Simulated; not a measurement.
# SiH4O (singlet): one geometry, many settings at distance O1–H3 along a hydrogen transfer = 1.367 Å, part 2 of 2

Gaussian basis; the settings change from run to run.

**7. BCCD(T)/cc-pVDZ**

in.yaml reads:

```yaml
crystal:
  periodic: [false, false, false]
  atoms:
    - {symbol: O, position_ang: [-1.995902, 0.017219, 0.000000]}
    - {symbol: H, position_ang: [-2.245212, 0.943795, 0.000000]}
    - {symbol: H, position_ang: [-0.628902, 0.017219, 0.000000]}
    - {symbol: Si, position_ang: [1.116098, 0.017219, 0.000000]}
    - {symbol: H, position_ang: [1.728278, -0.857065, 1.090012]}
    - {symbol: H, position_ang: [1.728278, -0.857065, -1.090012]}
basis:
  gaussian: {orbitals: cc-pVDZ}
magnetization: {spin_polarized: false}
hamiltonian: {xc: {name: B3LYP}, pseudopotentials: {relativity: none}}
correlation: {method: bccd_t, electrons: all}
```

On the command line:

```console
dft run in.yaml --threads 1 --pin off --events-out ev --progress --plain --max-ram 2393MiB
```

The program printed:

```text
Functional definition: B3LYP
  name "B3LYP"
  cite "Stephens, Devlin, Chabalowski & Frisch, J. Phys. Chem. 98, 11623 (1994) doi:10.1021/j100096a001"
  cite "Becke, Phys. Rev. A 38, 3098 (1988) doi:10.1103/PhysRevA.38.3098"
  cite "Lee, Yang & Parr, Phys. Rev. B 37, 785 (1988) doi:10.1103/PhysRevB.37.785"
  cite "Vosko, Wilk & Nusair, Can. J. Phys. 58, 1200 (1980) doi:10.1139/p80-159"
  parameter a0 = 0.2
  parameter ax = 0.72
  parameter ac = 0.81
  exchange = (1 - a0 - ax)*slater_x + ax*b88_x + a0*exact_x
  correlation = (1 - ac)*vwn_rpa_c + ac*lyp_c
486 factors; integrals over basis functions are off by at most 1.4e-3 eV
mean field evaluation 1: about -9978.7229 eV, gradient 5.8e1 eV
mean field evaluation 2: about -9978.7187 eV, gradient 5.8e1 eV
mean field evaluation 4: about -9984.8183 eV, gradient 1.6e1 eV
mean field evaluation 8: about -9986.4750 eV, gradient 2.5e-1 eV
mean field evaluation 16: about -9986.4741 eV, gradient 5.1e-5 eV
mean field evaluation 32: about -9967.4982 eV, gradient 3.4e1 eV
mean field -9986.47411917 eV, -366.9961548043 hartree, gradient 1.4e-6 eV, S^2 0.000000; 2 other end points of the search recorded, 0 dependent functions left out; unrestricted orbitals would lower it
mean field evaluation 64: about -9958.7047 eV, gradient 3.4e0 eV
unrestricted determinant -9958.85409158 eV, -365.9811375119 hartree, S^2 0.8950
reference -9957.43176850 eV, -365.9288681029 hartree; 13, 13 occupied and 39, 39 virtual orbitals, 486 factors
second order -9.55700529 eV of doubles, -0.37377940 eV of singles
cycle   1  -9.75872329 eV  change    1.6e-1 eV  update   1.3e-1
cycle   2  -10.09790870 eV  change   -3.4e-1 eV  update   9.2e-2
cycle   3  -10.29085743 eV  change   -1.9e-1 eV  update   2.7e-2
cycle   4  -10.34105118 eV  change   -5.0e-2 eV  update   1.2e-2
cycle   5  -10.33969443 eV  change    1.4e-3 eV  update   5.9e-3
cycle   6  -10.34219508 eV  change   -2.5e-3 eV  update   3.0e-3
cycle   7  -10.34161289 eV  change    5.8e-4 eV  update   1.5e-3
cycle   8  -10.34067430 eV  change    9.4e-4 eV  update   7.4e-4
cycle   9  -10.34088966 eV  change   -2.2e-4 eV  update   3.1e-4
cycle  10  -10.34103959 eV  change   -1.5e-4 eV  update   1.4e-4
cycle  11  -10.34092933 eV  change    1.1e-4 eV  update   6.3e-5
cycle  12  -10.34097930 eV  change   -5.0e-5 eV  update   3.2e-5
cycle  13  -10.34098343 eV  change   -4.1e-6 eV  update   1.8e-5
perturbative correction -0.35586155 eV, -0.0130776709 hartree
Total energy: -9968.12861349 eV, -366.3219699055 hartree
```

It took 3.6 s on 1 thread of Arm Neoverse V1, shared host.

From the report: correlation -10.6968 eV; largest double amplitude 0.18.

**8. BCCD/6-31++G****

in.yaml: that of step 7 with these lines changed.

```diff
@@ -10,5 +10,7 @@
 basis:
-  gaussian: {orbitals: cc-pVDZ}
+  gaussian: {orbitals: "6-31++G**"}
 magnetization: {spin_polarized: false}
-hamiltonian: {xc: {name: B3LYP}, pseudopotentials: {relativity: none}}
-correlation: {method: bccd_t, electrons: all}
+hamiltonian: {xc: {name: PBE}}
+correlation: {method: bccd, electrons: outside_noble_gas}
+scf: {lower_state_search: full}
+output: {forces: true}
```

Same command.

The program printed:

```text
Functional definition: PBE
  name "PBE"
  cite "Perdew, Burke & Ernzerhof, Phys. Rev. Lett. 77, 3865 (1996) doi:10.1103/PhysRevLett.77.3865"
  parent pbe
  parameter kappa = 0.804
  parameter beta = 0.06672455060314922
  exchange = pbe_x(kappa = kappa, mu = beta*pi^2/3)
  correlation = pbe_c(beta = beta)
588 factors; integrals over basis functions are off by at most 1.2e-3 eV
mean field evaluation 1: about -9968.6901 eV, gradient 6.9e1 eV
mean field evaluation 2: about -9968.6813 eV, gradient 6.9e1 eV
mean field evaluation 4: about -9977.4043 eV, gradient 1.8e1 eV
mean field evaluation 8: about -9979.5304 eV, gradient 9.2e-1 eV
mean field evaluation 16: about -9979.5312 eV, gradient 1.5e-4 eV
mean field evaluation 32: about -9971.9725 eV, gradient 1.9e-5 eV
mean field evaluation 64: about -9917.0621 eV, gradient 8.4e1 eV
mean field evaluation 96: about -9979.5311 eV, gradient 9.5e-1 eV
mean field -9979.53121580 eV, -366.7410078114 hartree, gradient 5.4e-7 eV, S^2 0.000000; 5 other end points of the search recorded, 0 dependent functions left out; unrestricted orbitals would lower it
unrestricted determinant -9958.47247655 eV, -365.9671134180 hartree, S^2 0.8780
6 core orbitals not correlated: weight in the atoms' cores, before any rotation towards them, 1.000 or more for the frozen orbitals, at most 0.000 for the correlated occupied ones
reference -9956.82519957 eV, -365.9065771056 hartree; 7, 7 occupied and 53, 53 virtual orbitals, 588 factors
second order -9.48228849 eV of doubles, -0.54549164 eV of singles
cycle   1  -9.33903057 eV  change    6.7e-1 eV  update   1.7e-1
cycle   2  -9.83110909 eV  change   -4.9e-1 eV  update   1.4e-1
cycle   3  -10.02398920 eV  change   -1.9e-1 eV  update   2.6e-2
cycle   4  -10.08276736 eV  change   -5.9e-2 eV  update   1.2e-2
cycle   5  -10.08497143 eV  change   -2.2e-3 eV  update   4.7e-3
cycle   6  -10.08668450 eV  change   -1.7e-3 eV  update   2.0e-3
cycle   7  -10.08618301 eV  change    5.0e-4 eV  update   1.1e-3
cycle   8  -10.08566620 eV  change    5.2e-4 eV  update   6.0e-4
cycle   9  -10.08594211 eV  change   -2.8e-4 eV  update   2.8e-4
cycle  10  -10.08609156 eV  change   -1.5e-4 eV  update   1.5e-4
cycle  11  -10.08599250 eV  change    9.9e-5 eV  update   5.9e-5
cycle  12  -10.08605024 eV  change   -5.8e-5 eV  update   2.6e-5
cycle  13  -10.08605626 eV  change   -6.0e-6 eV  update   1.4e-5
cycle  14  -10.08604898 eV  change    7.3e-6 eV  update   4.0e-6
the calculation of the forces begins
Total energy: -9966.91124855 eV, -366.2772325691 hartree
Atom 0 at    -1.995902     0.017219     0.000000 Å, force     3.410420    -1.287297    -0.000000 eV/Å
Atom 1 at    -2.245212     0.943795     0.000000 Å, force     0.381554     0.616954     0.000000 eV/Å
Atom 2 at    -0.628902     0.017219     0.000000 Å, force    -4.310360     1.081710     0.000000 eV/Å
Atom 3 at     1.116098     0.017219     0.000000 Å, force     0.890942    -1.447911    -0.000000 eV/Å
Atom 4 at     1.728278    -0.857065     1.090012 Å, force    -0.186278     0.518272    -0.065919 eV/Å
Atom 5 at     1.728278    -0.857065    -1.090012 Å, force    -0.186278     0.518272     0.065919 eV/Å
Dipole moment:     0.630066     0.408377     0.000000 e Å
```

Wall time 11 s (1 thread of Arm Neoverse V1, shared host).

From the report: correlation -10.0860 eV; largest double amplitude 0.15.

**9. BCCD/cc-pVDZ**

in.yaml: that of step 8 with these lines changed.

```diff
@@ -10,7 +10,6 @@
 basis:
-  gaussian: {orbitals: "6-31++G**"}
+  gaussian: {orbitals: cc-pVDZ}
 magnetization: {spin_polarized: false}
-hamiltonian: {xc: {name: PBE}}
-correlation: {method: bccd, electrons: outside_noble_gas}
+hamiltonian: {xc: {name: B3LYP}}
+correlation: {method: bccd, electrons: valence}
 scf: {lower_state_search: full}
-output: {forces: true}
```

Launched as before.

The program printed:

```text
Functional definition: B3LYP
  name "B3LYP"
  cite "Stephens, Devlin, Chabalowski & Frisch, J. Phys. Chem. 98, 11623 (1994) doi:10.1021/j100096a001"
  cite "Becke, Phys. Rev. A 38, 3098 (1988) doi:10.1103/PhysRevA.38.3098"
  cite "Lee, Yang & Parr, Phys. Rev. B 37, 785 (1988) doi:10.1103/PhysRevB.37.785"
  cite "Vosko, Wilk & Nusair, Can. J. Phys. 58, 1200 (1980) doi:10.1139/p80-159"
  parameter a0 = 0.2
  parameter ax = 0.72
  parameter ac = 0.81
  exchange = (1 - a0 - ax)*slater_x + ax*b88_x + a0*exact_x
  correlation = (1 - ac)*vwn_rpa_c + ac*lyp_c
486 factors; integrals over basis functions are off by at most 1.4e-3 eV
mean field evaluation 1: about -9978.7229 eV, gradient 5.8e1 eV
mean field evaluation 2: about -9978.7187 eV, gradient 5.8e1 eV
mean field evaluation 4: about -9984.8183 eV, gradient 1.6e1 eV
mean field evaluation 8: about -9986.4750 eV, gradient 2.5e-1 eV
mean field evaluation 16: about -9986.4741 eV, gradient 5.1e-5 eV
mean field evaluation 32: about -9967.4982 eV, gradient 3.4e1 eV
mean field -9986.47411917 eV, -366.9961548043 hartree, gradient 1.4e-6 eV, S^2 0.000000; 2 other end points of the search recorded, 0 dependent functions left out; unrestricted orbitals would lower it
mean field evaluation 64: about -9958.7047 eV, gradient 3.4e0 eV
unrestricted determinant -9958.85409158 eV, -365.9811375119 hartree, S^2 0.8950
6 core orbitals not correlated: weight in the atoms' cores, before any rotation towards them, 1.000 or more for the frozen orbitals, at most 0.000 for the correlated occupied ones
reference -9957.43176850 eV, -365.9288681029 hartree; 7, 7 occupied and 39, 39 virtual orbitals, 486 factors
second order -9.29752161 eV of doubles, -0.31905770 eV of singles
cycle   1  -9.47757067 eV  change    1.3e-1 eV  update   1.3e-1
cycle   2  -9.81714666 eV  change   -3.4e-1 eV  update   9.2e-2
cycle   3  -10.01116048 eV  change   -1.9e-1 eV  update   2.7e-2
cycle   4  -10.06086221 eV  change   -5.0e-2 eV  update   1.2e-2
cycle   5  -10.06021109 eV  change    6.5e-4 eV  update   6.0e-3
cycle   6  -10.06254253 eV  change   -2.3e-3 eV  update   3.0e-3
cycle   7  -10.06185085 eV  change    6.9e-4 eV  update   1.6e-3
cycle   8  -10.06098031 eV  change    8.7e-4 eV  update   7.4e-4
cycle   9  -10.06120979 eV  change   -2.3e-4 eV  update   3.2e-4
cycle  10  -10.06133935 eV  change   -1.3e-4 eV  update   1.4e-4
cycle  11  -10.06123507 eV  change    1.0e-4 eV  update   6.3e-5
cycle  12  -10.06128555 eV  change   -5.0e-5 eV  update   3.2e-5
cycle  13  -10.06128935 eV  change   -3.8e-6 eV  update   1.8e-5
cycle  14  -10.06128826 eV  change    1.1e-6 eV  update   7.5e-6
Total energy: -9967.49305676 eV, -366.2986136265 hartree
```

It took 2.8 s on 1 thread of Arm Neoverse V1, shared host.

From the report: correlation -10.0613 eV; largest double amplitude 0.18.

**10. All runs side by side**

Where basis and cores are those of an earlier RCCSDT(Q)/cc-pVDZ run (-9967.9896 eV), and the state is the same kind, the miss against it is given. † marks a result that the program doubts.

```
                              level         correlated  functions  energy (eV)  from RCCSDT(Q) (meV)    time
        CISD/6-31G (relativity set)                all         30   -9977.5634                         2.7 s
             CCSD(T) on RHF/cc-pVDZ  outside noble gas         52   -9967.9013                  88.3  0.57 s
            CCSD(T) on UHF/STO-3G †  outside noble gas         18   -9842.0699                        0.78 s
             BCCD(T) on RHF/cc-pVDZ            valence         52   -9967.8998                  89.8   1.1 s
                  MP2 on UHF/STO-3G            valence         18   -9840.8360                        0.36 s
BCCD(T)/cc-pVDZ (on B3LYP orbitals)                all         52   -9968.1286                         3.6 s
   BCCD/6-31++G** (on PBE orbitals)  outside noble gas         66   -9966.9112                          11 s
   BCCD/cc-pVDZ (on B3LYP orbitals)            valence         52   -9967.4931                 496.6   2.8 s
```

**11. Summary of results**

This closing draws on all 2 parts.

| quantity | value |
| --- | --- |
| runs | 8 |
| quickest | MP2 on UHF/STO-3G, 0.36 s |
| slowest | BCCD/6-31++G** (on PBE orbitals), 11 s |

Total energies in different bases, with other cores or another treatment of relativity can't be set against each other. BCCD/6-31++G** (on PBE orbitals) took 29 times as long as MP2 on UHF/STO-3G; the jobs differ in more than the method. Among the correlated runs with a miss given, it spans +88 to +497 meV. Cores frozen from Kohn-Sham orbitals shift the total energy.
